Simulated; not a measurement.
# N₂H₃ radical: up Jacob's ladder to CCSD(T)

How much do the methods differ for N₂H₃ radical? The plan is to run it at one geometry with functionals of several rungs and with coupled cluster, and see how far each lands from CCSD(T) at the basis-set limit for the atomisation energy.

The runs use an electronic-structure code, Gaussian basis; functionals in def2-TZVPP, the program's frozen cores in correlated methods.

Levels to be run: LDA (SPW92), PBE-D4, revPBE-D4, BLYP-D4, r2SCAN-D4, B97M-V, PBE0-D4, B3LYP-D4, r2SCANh-D4, r2SCAN0-D4, HSE06-D4, BHLYP-D4, CAM-B3LYP-D4, LC-ωPBE, ωB97X-V, ωB97M-V, B2PLYP, PBE-QIDH; CCSD(T)/def2-SVP; CCSD(T)/def2-TZVPP; CCSD(T)/def2-QZVPP; extrapolation to the limit; RPA on PBE.

## (1) The relaxed structure

The geometry comes from an earlier relaxation with PBE0-D4 in a triple-zeta def2 set; it is a stationary point.

SMILES `[NH]N`, 5 atoms, charge 0, spin multiplicity 2.

Atoms are counted from 1 here; the program's logs count them from 0.

Bond lengths: N1–N2 1.338 Å, N1–H3 1.021 Å, N2–H4 1.008 Å, N2–H5 1.012 Å. Angles: N2–N1–H3 106.1°, N1–N2–H4 113.9°, N1–N2–H5 120.8°, H4–N2–H5 114.6°.

## (2) LDA

This LDA is Slater exchange with PW92 correlation.

in.yaml reads:

```yaml
crystal:
  periodic: [false, false, false]
  atoms:
    - {symbol: N, position_ang: [-0.187713, -0.817923, 0.454316]}
    - {symbol: N, position_ang: [-0.128730, 0.235461, -0.368556]}
    - {symbol: H, position_ang: [0.759859, -0.951123, 0.811313]}
    - {symbol: H, position_ang: [-1.030953, 0.592386, -0.640087]}
    - {symbol: H, position_ang: [0.587527, 0.941189, -0.256985]}
basis:
  gaussian: {orbitals: def2-TZVPP}
magnetization: {spin_polarized: true, initial_magnetization: 1}
hamiltonian: {xc: lda}
output: {orbitals: {seedname: orbitals}}
```

Launch:

```console
dft run in.yaml --threads 4 --pin off --events-out ev --progress --plain --max-ram 10444MiB
```

Further steps of the session: PBE-D4 (GGA); revPBE-D4 (GGA); BLYP-D4 (GGA); r2SCAN-D4 (meta-GGA); B97M-V (meta-GGA); B3LYP-D4 (hybrid); r2SCANh-D4 (hybrid); r2SCAN0-D4 (hybrid); HSE06-D4 (hybrid); BHLYP-D4 (hybrid); CAM-B3LYP-D4 (range-separated); LC-ωPBE (range-separated); ωB97X-V (range-separated); ωB97M-V (range-separated); B2PLYP (double hybrid); PBE-QIDH (double hybrid); CCSD(T) in def2-SVP; CCSD(T) in def2-TZVPP; CCSD(T) in def2-QZVPP; RPA on PBE orbitals.

**Question.** What will the summary of the whole plan be? Wanted: atomisation energy, CCSD(T)/CBS; farthest beyond LDA; mean size of error, GGA; mean size of error, meta-GGA; mean size of error, hybrid; mean size of error, range-separated; mean size of error, double hybrid; gap, smallest and largest; T1 diagnostic.

As calculated:

| quantity | value |
| --- | --- |
| atomisation energy, CCSD(T)/CBS | 1455.6 kJ/mol |
| functionals within 7.3 kJ/mol (0.5 %) | r2SCAN-D4, B97M-V, B2PLYP |
| farthest beyond LDA | PBE-D4 (+88.5 kJ/mol) |
| mean size of error, GGA | 65.7 kJ/mol |
| mean size of error, meta-GGA | 6.0 kJ/mol |
| mean size of error, hybrid | 31.4 kJ/mol |
| mean size of error, range-separated | 29.7 kJ/mol |
| mean size of error, double hybrid | 17.0 kJ/mol |
| gap, smallest and largest | 1.33 eV (LDA (SPW92)), 10.29 eV (LC-ωPBE) |
| T1 diagnostic | 0.0210 |
| triples share of the correlation energy | 3.6 % |

**Reading.** LDA overbinds by 299.9 kJ/mol (21 %). PBE-D4 is off by +88.5 kJ/mol. Double hybrids carry the basis error of their MP2 part in triple zeta, and no dispersion term here, so their miss is partly the set-up's. Taken by rung, meta-GGA functionals do best (6.0 kJ/mol on average) and GGA ones worst beyond LDA (65.7 kJ/mol). Misses under about 7.3 kJ/mol are within the doubt on the reference itself, which lacks core-valence correlation, relativity and higher excitations. Hartree-Fock recovers 58 % of the binding; the rest is correlation. CCSD(T) in def2-SVP is off by -142.4 kJ/mol, more than most functionals: a good method in a small basis is no reference. Orbital gaps span 1.3 to 10.3 eV; exact exchange widens them. Against the measured enthalpy of formation, CCSD(T)/CBS is off by +2.6 kJ/mol and PBE-D4 by -85.9 kJ/mol. Left out at every level is anharmonicity, which would lower the calculated values a little; core-valence correlation, missing in the reference, would lower it.

**Sources of the measured values.**

Active Thermochemical Tables 1.112 reports, for the gas of H3N2 at 298.15 K: enthalpy of formation 224.86 ± 0.93 kJ/mol.

Cost: 23 of the runs behind this (inputs of 5 atoms) needed 0.35 to 60 s of wall time each (median 1.2 s), on 4 threads of Arm Neoverse V1. Of these: revPBE-D4/def2-TZVPP single point, 0.55 s; PBE-D4/def2-TZVPP single point, 0.6 s; LC-wPBE/def2-TZVPP single point, 0.8 s; r2SCAN0-D4/def2-TZVPP single point, 1.4 s; wB97M-V/def2-TZVPP single point, 2.4 s; CCSD(T)/def2-QZVPP single point, 60 s. This isn't a like-for-like benchmark. The hosts were shared, and the program was a development build.
